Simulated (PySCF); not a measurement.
# AlCl (aluminium monochloride): B3LYP/STO-6G

Aim: the vertical singlet–triplet gap of AlCl (aluminium monochloride) at B3LYP/STO-6G, from 2 runs. 

Program for the calculation: PySCF 2.14.0.

15 further runs of the same task are left out: 4 that didn't finish, 11 set aside as unsound or not needed.

**What is known from experiment.**

For the free AlCl molecule, ultraviolet absorption in laser-ablated gas cooled by helium puts the A¹Π(v′=0) ← X¹Σ⁺(v=0) Q branch of Al³⁵Cl, a peak of overlapping lines, at 38237.4877 ± 0.0005 cm⁻¹ [1]. Laser-induced fluorescence in a cryogenic buffer-gas beam used the same Q transitions, at a nominal wavelength of 261.5 nm [2]. A Dunham fit to the absorption data, which cover only the 0–0 and 1–1 bands, gives a minimum-to-minimum energy Tₑ of 38253.22 ± 0.02 cm⁻¹ [1]. The Q-branch peak lies about 16 cm⁻¹ below this, chiefly because the zero-point energy is smaller in the A state.

For the A state, the fit gives harmonic frequencies ωₑ of 452.54 ± 0.05 cm⁻¹ (Al³⁵Cl) and 447.19 ± 0.05 cm⁻¹ (Al³⁷Cl) [1]; anharmonicity puts the fundamentals about 11 cm⁻¹ lower. The rotational constants Bₑ are 0.24535 ± 0.00002 and 0.23958 ± 0.00002 cm⁻¹, respectively [1]. The equilibrium bond length is reported as 2.1220 Å [1], but Bₑ implies a bond about 0.002 Å longer, so the third decimal is doubtful.

For the a³Π₁ state, two experimental Tₑ values quoted from earlier work are 24593.84 and 24855.46 cm⁻¹ [1]. Their difference is close to the zero-point energy of the triplet state, so the higher value may refer to its v=0 level, counted from the ground-state minimum, rather than to its own minimum. The same two experiments give a³Π₁–a³Π₀ splittings of 65.84 and 62.36 cm⁻¹, and a³Π₂–a³Π₁ splittings of 64.16 and 64.29 cm⁻¹ [1]; the spread is thus much larger for the lower interval.

Sources

[1] "Spectroscopy on the $A^1\Pi \leftarrow X^1\Sigma^+$ Transition of Buffer-Gas Cooled AlCl" (2021, arXiv:2105.01211)
[2] "Low Duty Cycle Pulsed UV Technique for Spectroscopy of Aluminum Monochloride" (2024, arXiv:2406.03483)

This is context; the session makes no direct comparison.

**1. The system as given**

AlCl has 2 atoms, charge 0, and is taken as a singlet. As SMILES, `[Al][Cl]`. The bond length is the measured one.

Bond lengths: Al1–Cl2 2.130 Å.

**2. The energy at B3LYP/STO-6G**

Contents of job.py:

```python
from pyscf import gto, dft

mol = gto.Mole()
mol.atom = '''
Al     0.000000     0.000000     0.000000
Cl     0.000000     0.000000     2.130113
'''
mol.basis = 'sto-6g'
mol.charge = 0
mol.max_memory = 1860
mol.verbose = 3
mol.build()

calc0 = dft.RKS(mol, xc='b3lyp')
calc0.grids.level = 5
calc0.conv_tol = 1e-10
calc0.kernel()
if not calc0.converged:
    calc0 = calc0.newton().run(calc0.mo_coeff, calc0.mo_occ)

energy = calc0.e_tot
print('Final energy', energy)
```

Run with:

```console
OMP_NUM_THREADS=1 python job.py
```

Output:

```text
converged SCF energy = -700.13673861997
Final energy -700.1367386199696
```

Run time: 1.6 s. Hardware: 1 thread of Arm Neoverse V2, shared host; peak memory 0.17 GiB.

**3. The triplet, same level**

Contents of run.py:

```python
from pyscf import gto, dft

mol = gto.M(
    atom='''
Al     0.000000     0.000000     0.000000
Cl     0.000000     0.000000     2.130113
''',
    basis='sto-6g',
    max_memory=1860,
    verbose=4,
    spin=2,
)

mf = dft.UKS(mol)
mf.xc = 'b3lyp'
mf.grids.level = 5
mf.conv_tol = 1e-10
mf.kernel()
if not mf.converged:
    mf = mf.newton().run(mf.mo_coeff, mf.mo_occ)

e_tot = mf.e_tot
print(f'total energy: {e_tot:.8f} hartree')
```

Run with:

```console
OMP_NUM_THREADS=1 python run.py
```

Output:

```text
PySCF version 2.14.0

[INPUT] num. atoms = 2
[INPUT] num. electrons = 30
[INPUT] charge = 0
[INPUT] spin (= nelec alpha-beta = 2S) = 2
[INPUT] symmetry False subgroup None
[INPUT] Mole.unit = angstrom
[INPUT] Symbol           X                Y                Z      unit          X                Y                Z       unit  Magmom
[INPUT]  1 Al     0.000000000000   0.000000000000   0.000000000000 AA    0.000000000000   0.000000000000   0.000000000000 Bohr   0.0
[INPUT]  2 Cl     0.000000000000   0.000000000000   2.130113000000 AA    0.000000000000   0.000000000000   4.025330184376 Bohr   0.0

nuclear repulsion = 54.9023284742734
number of shells = 10
number of NR pGTOs = 108
number of NR cGTOs = 18
basis = sto-6g
ecp = {}

******** <class 'pyscf.dft.uks.UKS'> ********
method = UKS
initial guess = minao
damping factor = 0
level_shift factor = 0
DIIS = <class 'pyscf.scf.diis.CDIIS'>
diis_start_cycle = 1
diis_space = 8
diis_damp = 0
SCF conv_tol = 1e-10
SCF conv_tol_grad = None
SCF max_cycles = 50
direct_scf = True
direct_scf_tol = 1e-13
number electrons alpha = 16  beta = 14
XC library pyscf.dft.libxc version 7.0.0
    S. Lehtola, C. Steigemann, M. J.T. Oliveira, and M. A.L. Marques.,  SoftwareX 7, 1–5 (2018)
XC functionals = b3lyp
    P. J. Stephens, F. J. Devlin, C. F. Chabalowski, and M. J. Frisch.,  J. Phys. Chem. 98, 11623 (1994)
radial grids:
    Treutler-Ahlrichs [JCP 102, 346 (1995); DOI:10.1063/1.469408] (M4) radial grids

becke partition: Becke, JCP 88, 2547 (1988); DOI:10.1063/1.454033
pruning grids: <function nwchem_prune>
grids dens level: 5
symmetrized grids: False
atomic radii adjust function: <function treutler_atomic_radii_adjust>
small_rho_cutoff = 0
Set gradient conv threshold to 1e-05
tot grids = 86096
init E= -699.747154542007

[... the frontier-level lines of each cycle are left out ...]



cycle= 1 E= -699.935702338571  delta_E= -0.189  |g|= 0.136  |ddm|= 1.81


cycle= 2 E= -699.942503456416  delta_E= -0.0068  |g|= 0.131  |ddm|= 0.752


cycle= 3 E= -699.96314279947  delta_E= -0.0206  |g|= 0.00541  |ddm|= 0.342


cycle= 4 E= -699.963193938637  delta_E= -5.11e-05  |g|= 0.000614  |ddm|= 0.0216


cycle= 5 E= -699.963194498478  delta_E= -5.6e-07  |g|= 9.11e-05  |ddm|= 0.00204


cycle= 6 E= -699.96319451423  delta_E= -1.58e-08  |g|= 9.95e-06  |ddm|= 0.000372


cycle= 7 E= -699.963194514498  delta_E= -2.68e-10  |g|= 6.75e-07  |ddm|= 5.77e-05


cycle= 8 E= -699.963194514499  delta_E= -4.55e-13  |g|= 8.64e-08  |ddm|= 3.05e-06


Extra cycle  E= -699.963194514499  delta_E= -4.55e-13  |g|= 6.67e-08  |ddm|= 1.5e-06
converged SCF energy = -699.963194514499  <S^2> = 2.000601  2S+1 = 3.0004006
total energy: -699.96319451 hartree
```

Wall time 2.4 s (1 thread of Arm Neoverse V2, shared host); peak memory 0.18 GiB.

**4. Summary of results**

Level: B3LYP/STO-6G.

| quantity | value |
| --- | --- |
| singlet: total energy | -700.13674 Eh |
| singlet: dipole moment | 3.85 D |
| singlet: HOMO energy | -3.27 eV |
| singlet: LUMO energy | 4.07 eV |
| singlet: HOMO–LUMO gap | 7.34 eV |
| triplet: total energy | -699.96319 Eh |
| triplet: dipole moment | 4.40 D |
| triplet: ⟨S²⟩ | 2.001 |
| vertical energy of the triplet above the singlet | 4.722 eV |

In words: At this shape the triplet lies 4.72 eV (109 kcal/mol) above the singlet. In a minimal basis such a difference can be off by several eV, whatever the method.
